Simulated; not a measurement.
### Question
YN (rock salt, space group No. 225) is relaxed with the unnamed program at the r²SCAN level (PAW). What lattice parameters of the conventional cell result?

### Answer
a = 4.896 Å.

### Question
Is it a metal or does it have a gap at this level?

### Answer
A gap of 0.58 eV, indirect.

Measured, for comparison: a (Å) 4.877 [temperature not stated; as given in G. Soto, M.G. Moreno-Armenta, A. Reyes-Serrato, Computational Materials Science (2007), arXiv:cond-mat/0703568] against 4.896. The calculation is for a static lattice.

Space group Fm-3m (rock salt). The r²SCAN relaxation kept the symmetry of its start. The run is not spin-polarised. Spin–orbit coupling is left out wherever it is not named.

Potentials: the later of the program's two PAW sets.
